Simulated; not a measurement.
## Work function of the (110) face of fcc Pt: levels of theory against measurement

Reference value: 5.53 ± 0.1 eV (measured, temperature not stated, our sources range from 5.40 to 5.53; as tabulated in Patra et al. (2017), arXiv:1702.08515).

```
level (code)     value (eV)  difference (eV)
---------------  ----------  ---------------
LDA           5.63           +0.100
PBE           5.28            -0.25
PBEsol        5.37            -0.16
r²SCAN        5.29            -0.24
HSE06         5.21            -0.32
```

Once the reference is moved by up to 0.13 eV (a margin picked here for doubts on the reference and the settings, and for temperature and zero-point motion) and values within 0.033 eV count as equal, the nearest can be LDA (+0.100 eV) or PBEsol (-0.16 eV).

Density-functional levels without +SOC have no spin–orbit coupling. Computed faces are unreconstructed, while clean Pt(110) reconstructs into missing rows, so the differences from measurement can hold an effect of structure as well as the level's own miss. HSE06: exact exchange on metals is sensitive to the k mesh and can open a false gap. HSE06: the run warned that the count of filled bands differs between k points. Values are at the level's own equilibrium cell; HSE06 at the r²SCAN cell and on a thinner slab (8 layers, the others 12), so its small distance from r²SCAN may partly come from thickness. The program's density-functional and Hartree–Fock values are scalar-relativistic unless marked +SOC, with PAW data made under PBE.

Differences are worked out from the printed values.

The program is a first-principles code.
